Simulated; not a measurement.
With the unnamed program at the PBEsol level (PAW), BeTe in the zinc blende structure (F-43m) relaxes to a = 5.604 Å. Te has 4 nearest neighbours from 2.43 Å (tetrahedral); Be has 4 nearest neighbours from 2.43 Å (tetrahedral). Its formation energy from the elements is -0.35 eV/atom, with no fitted shifts.

It is gapped at this level: 1.84 eV (indirect). The valence maximum lies at Γ and the conduction minimum at X (3 equivalent valleys). HSE06 on the same cell gives 2.62 eV. Gap from PBEsol with spin–orbit coupling: 1.54 eV. Electrons at the band edge weigh 0.25, 0.25, 1.4 mₑ (principal values).

The bulk modulus is 60.3 GPa. The relaxed-ion elastic constants in GPa are C11 = 100, C12 = 40.4, C44 = 50.5. The elastic constants imply a Debye temperature near 332 K. Perturbation theory gives ε∞ = 7.54. Born charges are Te -1.31, Be +1.31 e.

Measured, for comparison: gap (eV) 2.80 [temperature not stated; as given in arXiv:1807.05623] against 1.84 (1.54 with spin–orbit coupling); HSE06 2.62; a (Å) 5.626 [temperature not stated; as given in Fabio Bernardini, Maria Peressi, Vincenzo Fiorentini, Physical review. B, Condensed matter (2000), arXiv:cond-mat/0007180] against 5.604; B₀ (GPa) 67.0 [room temperature; as given in arXiv:2303.01780] against 60.3. The calculation is for a static lattice.

Symmetry was held in the PBEsol relaxation. The references are the lowest solids computed at this level, not always the standard phases. Spin–orbit coupling is left out wherever it is not named.

Potentials: the later of the program's two PAW sets.
